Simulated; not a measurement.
Rutile SnO2, relaxed (plane waves) with several density functionals, some with dispersion terms. Each gives its own volume and its own bulk modulus:

```json
[
 {"level": "LDA", "V0 (Å³/atom)": "11.859", "bulk modulus B0 (GPa)": "203.2", "ln V0": "2.4731", "ln B0": "5.3142"},
 {"level": "r²SCAN+rVV10", "V0 (Å³/atom)": "12.002", "bulk modulus B0 (GPa)": "208.7", "ln V0": "2.4851", "ln B0": "5.3409"},
 {"level": "r²SCAN-D4", "V0 (Å³/atom)": "12.012", "bulk modulus B0 (GPa)": "206.8", "ln V0": "2.4859", "ln B0": "5.3318"},
 {"level": "r²SCAN", "V0 (Å³/atom)": "12.086", "bulk modulus B0 (GPa)": "202.8", "ln V0": "2.4920", "ln B0": "5.3122"},
 {"level": "rVV10", "V0 (Å³/atom)": "12.705", "bulk modulus B0 (GPa)": "167.8", "ln V0": "2.5420", "ln B0": "5.1228"},
 {"level": "RPBE", "V0 (Å³/atom)": "12.881", "bulk modulus B0 (GPa)": "151.3", "ln V0": "2.5558", "ln B0": "5.0193"}
]
```

**Question.** Fit a straight line to ln B0 against ln V0. What does it predict for PBE, whose volume is 12.578 Å³/atom?

**Answer.** With x = ln V0 and y = ln B0: means 2.50565 and 5.24020; Σ(Δx Δy) = -0.02262, Σ(Δx²) = 0.005895, so the slope is -3.84. At x = 2.5319 the line gives y = 5.24020 + (-3.84) × (2.5319 − 2.50565) = 5.1394, or 170.6 GPa. The run with PBE gives 166.9 GPa, -2.2 % from the line. The rows used scatter about it by up to 5.0 %, while the largest value lies 38 % above the smallest. For comparison, PBE's own equation of state has B′ = 5.7, the slope −d ln B/d ln V at a fixed functional; the two needn't agree, since functionals also differ at one volume.

Measured: 212 GPa (measured, temperature not stated, not corrected to a static lattice, from measured elastic constants; as tabulated in Toher et al. (2017), arXiv:1611.05714).

The program's density-functional and Hartree–Fock values are scalar-relativistic unless marked +SOC, with PAW data made under PBE.

The program is a quantum-chemistry and plane-wave code.
